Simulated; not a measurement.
Results of r²SCAN (PAW) for 1T (CdI2-type) PdTe2.

Run with plane-wave cutoff 560 eV, 18×18×12 k mesh (along the axes of the cell as run), Fermi–Dirac smearing 0.05 eV, scalar-relativistic PAW data made under PBE.

Energies at three volumes about the minimum:

| V (Å³/atom) | E − E_lowest (meV/atom) |
|---|---|
| 24.553 | 1.64 |
| 25.054 | 0.00 |
| 25.555 | 1.37 |

Problem. Fit a parabola by hand: where is the minimum, and what is the bulk modulus?

Solution. Slopes: (0.00 − 1.64)/(25.054 − 24.553) = -3.273 and (1.37 − 0.00)/(25.555 − 25.054) = 2.735 meV/Å³. Curvature E″ = 2 × (2.735 − (-3.273))/(25.555 − 24.553) = 11.992 meV/Å⁶. From the middle of the first interval, the slope vanishes at V0 = 24.8035 − (-3.273)/11.992 = 25.076 Å³/atom. B = V0 E″ = 25.076 × 11.992 meV/Å³ × 0.1602 GPa per meV/Å³ = 48.2 GPa. The full Birch–Murnaghan fit to all volumes gives V0 = 25.056 Å³/atom and B0 = 47.4 GPa.

Shape and atoms are relaxed at each volume.

Measured, for comparison: equilibrium volume per atom 24.14 Å³/atom (temperature not stated, no zero-point or thermal correction, from a published cell, temperature and pressure not stated; as tabulated in Pelayo et al. (2023), arXiv:2312.15371). Computed less measured: equilibrium volume per atom +3.8 %.

Note: the cell comes from a level without a dispersion term, which matters for the spacing of layers, chains or molecules.

The program is a code for electronic structure.
